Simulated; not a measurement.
**C3H7NO: a spread of methods and bases**

How do the results and run time of C3H7NO respond when the settings are drawn wide?

Computed with an electronic-structure code, Gaussian basis. Level: the settings change from run to run.

## 1. The relaxed structure

The geometry comes from an earlier relaxation with PBE0-D4 in a triple-zeta def2 set; it is a stationary point, not always the lowest conformer.

12 atoms, charge 0, spin multiplicity 1.

Atoms are counted from 1 here; the program's logs count them from 0.

Bond lengths: C1–O2 1.401 Å, C1–H6 1.089 Å, C1–H7 1.097 Å, C1–H8 1.097 Å, O2–C3 1.357 Å, C3–C4 1.333 Å, C3–H9 1.085 Å, C4–N5 1.405 Å, C4–H10 1.083 Å, N5–H11 1.011 Å, N5–H12 1.011 Å. Angles: O2–C1–H6 106.8°, O2–C1–H7 111.3°, O2–C1–H8 111.3°, H6–C1–H7 109.4°, H6–C1–H8 109.3°, H7–C1–H8 108.7°, C1–O2–C3 116.2°, O2–C3–C4 127.5°, O2–C3–H9 110.8°, C4–C3–H9 121.7°, C3–C4–N5 124.2°, C3–C4–H10 121.3°, N5–C4–H10 114.2°, C4–N5–H11 112.8°, C4–N5–H12 112.9°, H11–N5–H12 109.3°.

## 2. wB97M-V/x2c-TZVPPall

Input file in.yaml:

```yaml
crystal:
  periodic: [false, false, false]
  atoms:
    - {symbol: C, position_ang: [-0.655509, 0.812438, 1.646883]}
    - {symbol: O, position_ang: [-0.005432, 1.458402, 0.586678]}
    - {symbol: C, position_ang: [0.359088, 0.674264, -0.459559]}
    - {symbol: C, position_ang: [0.131297, -0.630466, -0.614352]}
    - {symbol: N, position_ang: [0.412308, -1.348136, -1.788625]}
    - {symbol: H, position_ang: [-0.874337, 1.574537, 2.393438]}
    - {symbol: H, position_ang: [-1.592758, 0.347498, 1.315448]}
    - {symbol: H, position_ang: [-0.017927, 0.039141, 2.094053]}
    - {symbol: H, position_ang: [0.862578, 1.259967, -1.221995]}
    - {symbol: H, position_ang: [-0.374097, -1.208601, 0.149978]}
    - {symbol: H, position_ang: [0.886303, -2.222300, -1.608726]}
    - {symbol: H, position_ang: [0.945386, -0.811844, -2.459119]}
basis:
  gaussian: {orbitals: x2c-TZVPPall}
hamiltonian: {xc: {name: wB97M-V}}
output: {forces: true}
```

Command:

```bash
dft run in.yaml --threads 4 --pin off --events-out ev --progress --plain --max-ram 10444MiB
```

What it wrote (excerpt; [...] marks lines left out):

```text
Functional definition: wB97M-V
  name "wB97M-V"
  cite "Mardirossian & Head-Gordon, J. Chem. Phys. 144, 214110 (2016) doi:10.1063/1.4952647"
  cite "Becke, J. Chem. Phys. 107, 8554 (1997) doi:10.1063/1.475007"
  cite "Vydrov & Van Voorhis, J. Chem. Phys. 133, 244103 (2010) doi:10.1063/1.3521275"
  # Of w^i u^j: cxij and so on, Table III.
[...]
  gx(w, u) = 1 - cx + cx01*u + cx10*w
  gss(w, u) = css00 + css04*u^4 + css10*w + css20*w^2 + css43*w^4*u^3
  gos(w, u) = cos00 + cos10*w + (cos20 + cos21*u)*w^2 + (cos60 + cos61*u)*w^6
[...]
      + integral(e_c_pw_mod_opposite_spin*gos(b97_w_opposite, b97_u_opposite)) + vv10(b, c)
1259 factors; their error is unknown
321 factors; integrals over basis functions are off by at most 9.8e-6 eV
[...]
mean field -6764.29719424 eV, -248.5833368832 hartree, gradient 8.5e-5 eV, S^2 0.000000; 0 other end points of the search recorded, 0 dependent functions left out
[...]
reference -6764.29724160 eV, -248.5833386236 hartree; 20, 20 occupied and 233, 233 virtual orbitals, 1259 factors
Total energy: -6764.29724160 eV, -248.5833386236 hartree
Relativity: scalar
Atom 0 at    -0.655509     0.812438     1.646883 Å, force    -0.152990    -0.147659     0.249200 eV/Å
Atom 1 at    -0.005432     1.458402     0.586678 Å, force     0.041637     0.273425     0.050979 eV/Å
Atom 2 at     0.359088     0.674264    -0.459559 Å, force     0.090457    -0.263230    -0.307598 eV/Å
Atom 3 at     0.131297    -0.630466    -0.614352 Å, force    -0.104972     0.253055     0.374510 eV/Å
Atom 4 at     0.412308    -1.348136    -1.788625 Å, force     0.106594    -0.174120    -0.291183 eV/Å
Atom 5 at    -0.874337     1.574537     2.393438 Å, force     0.018063    -0.074100    -0.065934 eV/Å
Atom 6 at    -1.592758     0.347498     1.315448 Å, force     0.083539     0.042166     0.027039 eV/Å
Atom 7 at    -0.017927     0.039141     2.094053 Å, force    -0.053593     0.066088    -0.043933 eV/Å
Atom 8 at     0.862578     1.259967    -1.221995 Å, force    -0.040897    -0.059874     0.047693 eV/Å
Atom 9 at    -0.374097    -1.208601     0.149978 Å, force     0.038411     0.049304    -0.061253 eV/Å
Atom 10 at     0.886303    -2.222300    -1.608726 Å, force    -0.013551     0.065528    -0.009803 eV/Å
Atom 11 at     0.945386    -0.811844    -2.459119 Å, force    -0.012696    -0.030582     0.030284 eV/Å
Dipole moment:     0.153269    -0.239459     0.082495 e Å
```

Run time: 10 s. Hardware: 4 threads of Arm Neoverse V1, shared host; peak memory 0.83 GiB.

Largest force 0.464 eV/Å, dipole 1.42 D.

## 3. wPBEh/6-31++G**

Options: multiplicity 3.

in.yaml: that of step 2 with these lines changed.

```diff
@@ -16,4 +16,4 @@
 basis:
-  gaussian: {orbitals: x2c-TZVPPall}
-hamiltonian: {xc: {name: wB97M-V}}
-output: {forces: true}
+  gaussian: {orbitals: "6-31++G**"}
+magnetization: {spin_polarized: true, initial_magnetization: 2}
+hamiltonian: {xc: {name: wPBEh}}
```

The command is unchanged.

What it wrote (excerpt; [...] marks lines left out):

```text
Functional definition: wPBEh
  name "wPBEh"
  cite "Heyd, Scuseria & Ernzerhof, J. Chem. Phys. 118, 8207 (2003) doi:10.1063/1.1564060"
  cite "Krukau, Vydrov, Izmaylov & Scuseria, J. Chem. Phys. 125, 224106 (2006) doi:10.1063/1.2404663"
  cite "Heyd & Scuseria, J. Chem. Phys. 120, 7274 (2004) doi:10.1063/1.1668634"
  cite "Ernzerhof & Perdew, J. Chem. Phys. 109, 3313 (1998) doi:10.1063/1.476928"
  cite "Perdew, Burke & Ernzerhof, Phys. Rev. Lett. 77, 3865 (1996) doi:10.1103/PhysRevLett.77.3865"
  parent pbe
[...]
1403 factors; their error is unknown
147 factors; integrals over basis functions are off by at most 8.8e-7 eV
[...]
mean field -6750.29784121 eV, -248.0688701484 hartree, gradient 9.8e-6 eV, S^2 2.007521; 8 other end points of the search recorded, 0 dependent functions left out
reference -6750.29793111 eV, -248.0688734518 hartree; 21, 19 occupied and 116, 118 virtual orbitals, 1403 factors
Total energy: -6750.29793111 eV, -248.0688734518 hartree
```

Run time: 11 s. Hardware: 4 threads of Arm Neoverse V1, shared host; peak memory 0.59 GiB.

⟨S²⟩ 2.008.

## 4. SVWN5/cc-pVTZ

Set apart from the defaults: a point charge of -1.00 e beside it.

in.yaml: that of step 3 with these lines changed.

```diff
@@ -16,4 +16,4 @@
 basis:
-  gaussian: {orbitals: "6-31++G**"}
-magnetization: {spin_polarized: true, initial_magnetization: 2}
-hamiltonian: {xc: {name: wPBEh}}
+  gaussian: {orbitals: cc-pVTZ, point_charges: [{charge: -1.00, position_ang: [4.624, -0.161, 0.607]}]}
+hamiltonian: {xc: {name: SVWN5}}
+output: {forces: true}
```

Launched as before.

What it wrote (excerpt; [...] marks lines left out):

```text
Functional definition: SVWN5
  name "SVWN5"
  cite "Dirac, Proc. Camb. Phil. Soc. 26, 376 (1930) doi:10.1017/S0305004100016108"
  cite "Slater, Phys. Rev. 81, 385 (1951) doi:10.1103/PhysRev.81.385"
  cite "Vosko, Wilk & Nusair, Can. J. Phys. 58, 1200 (1980) doi:10.1139/p80-159"
[...]
1254 factors; their error is unknown
[...]
mean field -6707.04096944 eV, -246.4792094314 hartree, gradient 3.6e-5 eV, S^2 0.000000; 0 other end points of the search recorded, 0 dependent functions left out
[...]
reference -6707.04100563 eV, -246.4792107614 hartree; 20, 20 occupied and 228, 228 virtual orbitals, 1254 factors
Total energy: -6707.04100563 eV, -246.4792107614 hartree
Atom 0 at    -0.655509     0.812438     1.646883 Å, force     0.433486     0.228255    -0.493879 eV/Å
Atom 1 at    -0.005432     1.458402     0.586678 Å, force    -0.175691    -0.130762     0.097138 eV/Å
Atom 2 at     0.359088     0.674264    -0.459559 Å, force    -0.269569    -0.009151     0.283074 eV/Å
Atom 3 at     0.131297    -0.630466    -0.614352 Å, force     0.056837     0.040309    -0.465332 eV/Å
Atom 4 at     0.412308    -1.348136    -1.788625 Å, force    -0.658997     0.208166     0.368656 eV/Å
Atom 5 at    -0.874337     1.574537     2.393438 Å, force    -0.054180     0.226857     0.225448 eV/Å
Atom 6 at    -1.592758     0.347498     1.315448 Å, force    -0.329178    -0.206450    -0.159283 eV/Å
Atom 7 at    -0.017927     0.039141     2.094053 Å, force     0.201201    -0.234383     0.092775 eV/Å
Atom 8 at     0.862578     1.259967    -1.221995 Å, force     0.253224     0.130201    -0.162083 eV/Å
Atom 9 at    -0.374097    -1.208601     0.149978 Å, force    -0.114692    -0.170110     0.322142 eV/Å
Atom 10 at     0.886303    -2.222300    -1.608726 Å, force     0.313938    -0.324159     0.129222 eV/Å
Atom 11 at     0.945386    -0.811844    -2.459119 Å, force     0.335640     0.276322    -0.206587 eV/Å
Dipole moment:     0.360327    -0.242583     0.080795 e Å
```

Wall time 1.5 s (4 threads of Arm Neoverse V1, shared host); peak memory 0.28 GiB.

Largest force 0.783 eV/Å, dipole 2.12 D.

## 5. r2SCANh/pcseg-2

Options: density fitting with cc-pVTZ-jkfit, high accuracy.

in.yaml: that of step 4 with these lines changed.

```diff
@@ -16,4 +16,4 @@
 basis:
-  gaussian: {orbitals: cc-pVTZ, point_charges: [{charge: -1.00, position_ang: [4.624, -0.161, 0.607]}]}
-hamiltonian: {xc: {name: SVWN5}}
-output: {forces: true}
+  gaussian: {orbitals: pcseg-2, fitting: {mean_field: cc-pVTZ-jkfit}}
+hamiltonian: {xc: {name: r2SCANh}}
+accuracy: high
```

The command is unchanged.

What it wrote (excerpt; [...] marks lines left out):

```text
Functional definition: r2SCANh
  name "r2SCANh"
  cite "Bursch, Neugebauer, Ehlert & Grimme, J. Chem. Phys. 156, 134105 (2022) doi:10.1063/5.0086040"
  cite "Furness, Kaplan, Ning, Perdew & Sun, J. Phys. Chem. Lett. 11, 8208 (2020) doi:10.1021/acs.jpclett.0c02405"
  cite "Furness, Kaplan, Ning, Perdew & Sun, J. Phys. Chem. Lett. 11, 9248 (2020) doi:10.1021/acs.jpclett.0c03077"
  parent r2scan
[...]
605 factors; integrals over basis functions are off by at most 7.5e-1 eV
[...]
mean field -6759.45477860 eV, -248.4053813905 hartree, gradient 9.0e-9 eV, S^2 0.000000; 0 other end points of the search recorded, 0 dependent functions left out
reference -6759.45477973 eV, -248.4053814322 hartree; 20, 20 occupied and 228, 228 virtual orbitals, 605 factors
Total energy: -6759.45477973 eV, -248.4053814322 hartree
```

It took 7.5 s on 4 threads of Arm Neoverse V1, shared host; peak memory 0.49 GiB.

## 6. wB97/cc-pVDZ

Set apart from the defaults: charge +1, multiplicity 2, a point charge of 1.00 e beside it.

in.yaml: that of step 5 with these lines changed.

```diff
@@ -16,4 +16,6 @@
 basis:
-  gaussian: {orbitals: pcseg-2, fitting: {mean_field: cc-pVTZ-jkfit}}
-hamiltonian: {xc: {name: r2SCANh}}
-accuracy: high
+  gaussian: {orbitals: cc-pVDZ, point_charges: [{charge: 1.00, position_ang: [4.462, -0.732, 0.166]}]}
+total_charge: 1
+magnetization: {spin_polarized: true, initial_magnetization: 1}
+hamiltonian: {xc: {name: wB97}}
+output: {forces: true}
```

The command is unchanged.

What it wrote (excerpt; [...] marks lines left out):

```text
Functional definition: wB97
  name "wB97"
  cite "Chai & Head-Gordon, J. Chem. Phys. 128, 084106 (2008) doi:10.1063/1.2834918"
  cite "Becke, J. Chem. Phys. 107, 8554 (1997) doi:10.1063/1.475007"
[...]
  # The coefficients of nought are those of the uniform gas.
[...]
      + integral(e_c_pw_opposite_spin*poly(b97_u_opposite, 1, cos1, cos2, cos3, cos4))
1279 factors; their error is unknown
396 factors; integrals over basis functions are off by at most 1.7e-5 eV
[...]
mean field -6749.47339461 eV, -248.0385722946 hartree, gradient 7.1e-5 eV, S^2 0.762952; 0 other end points of the search recorded, 0 dependent functions left out
[...]
reference -6749.47338646 eV, -248.0385719949 hartree; 20, 19 occupied and 85, 86 virtual orbitals, 1279 factors
Total energy: -6749.47338646 eV, -248.0385719949 hartree
[...]
Atom 2 at     0.359088     0.674264    -0.459559 Å, force    -0.378071     5.228215     1.781253 eV/Å
Atom 3 at     0.131297    -0.630466    -0.614352 Å, force    -0.648791    -4.629232    -2.147396 eV/Å
Atom 4 at     0.412308    -1.348136    -1.788625 Å, force     0.573272     2.287951     2.806624 eV/Å
Atom 5 at    -0.874337     1.574537     2.393438 Å, force    -0.050486     0.215146     0.152867 eV/Å
Atom 6 at    -1.592758     0.347498     1.315448 Å, force    -0.190105     0.079910    -0.105733 eV/Å
Atom 7 at    -0.017927     0.039141     2.094053 Å, force     0.216866    -0.025042     0.078227 eV/Å
Atom 8 at     0.862578     1.259967    -1.221995 Å, force     0.139775     0.355290    -0.341577 eV/Å
Atom 9 at    -0.374097    -1.208601     0.149978 Å, force    -0.051217    -0.371898     0.396888 eV/Å
Atom 10 at     0.886303    -2.222300    -1.608726 Å, force    -0.636956    -1.078712    -0.173202 eV/Å
Atom 11 at     0.945386    -0.811844    -2.459119 Å, force    -0.056661     0.282956    -0.787092 eV/Å
Dipole moment:     0.113370    -0.502160    -0.279013 e Å
```

It took 5.5 s on 4 threads of Arm Neoverse V1, shared host; peak memory 0.31 GiB.

Largest force 5.536 eV/Å, ⟨S²⟩ 0.763.

(Continued in part 2 of 2.)
